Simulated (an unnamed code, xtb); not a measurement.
# A ladder of methods for C5H12O (2-methyl-2-butanol)

The species is C5H12O (18 atoms), meant as a singlet with charge 0. SMILES: `CCC(C)(C)O`. The shape is that of a PBE0-D4/def2-TZVP optimisation. This is one conformer, not always the lowest.

Each level gives the atomisation enthalpy at 298 K (kJ/mol). The values are calculated. The thermal term (zero-point and 298 K enthalpy, harmonic and unscaled) is that of GFN1-xTB; the spin-orbit lowering of the free atoms at 298 K, 0.5 kJ/mol by their spectra, is taken off.

**The experiment to reproduce.** CRC Handbook of Chemistry and Physics gives the atomisation enthalpy at 298 K of the gas as 6779 kJ/mol.

| level | kind | program | value (kJ/mol) | computed − measured | CPU time (all runs) |
| --- | --- | --- | --- | --- | --- |
| HF/6-31G* (spherical functions) | Hartree–Fock | unnamed code | 4959 | -1820 | 7 s |
| BLYP/6-31G* (spherical functions) | GGA | unnamed code | 6682 | -97 | 17 s |
| revPBE/6-31G* (spherical functions) | GGA | unnamed code | 6651 | -128 | 15 s |
| B3LYP/6-31G* (spherical functions) | global hybrid | unnamed code | 6727 | -52 | 18 s |
| BHLYP/6-31G* (spherical functions) | global hybrid | unnamed code | 6564 | -215 | 17 s |
| wB97M-V/6-31G* (spherical functions) | range-separated hybrid | unnamed code | 6860 | +81 | 3 min |
| CCSD(T)/6-31G* (spherical functions) | coupled cluster or CI | unnamed code | 6171 | -608 | 94 s |
| CCSD/6-31G* (spherical functions) | coupled cluster or CI | unnamed code | 6121 | -658 | 57 s |

Nearest: B3LYP/6-31G* (spherical functions) (-52 kJ/mol); farthest: HF/6-31G* (spherical functions) (-1820 kJ/mol). Computed less measured by kind, in kJ/mol (of the ab initio rows, those in 6-31G*): Hartree–Fock -1820; GGA -128 to -97; global hybrid -215 to -52; range-separated hybrid +81; coupled cluster or CI -658 to -608. In a finite basis correlated wave-function methods underbind, so their errors here aren't those of the basis-set limit. CPU times are rough (shared hosts, several kinds of processor and program).

Hardware used for the timed runs behind this: one thread of Arm Neoverse V1. The machines were shared with other jobs. The unnamed code was a development build.
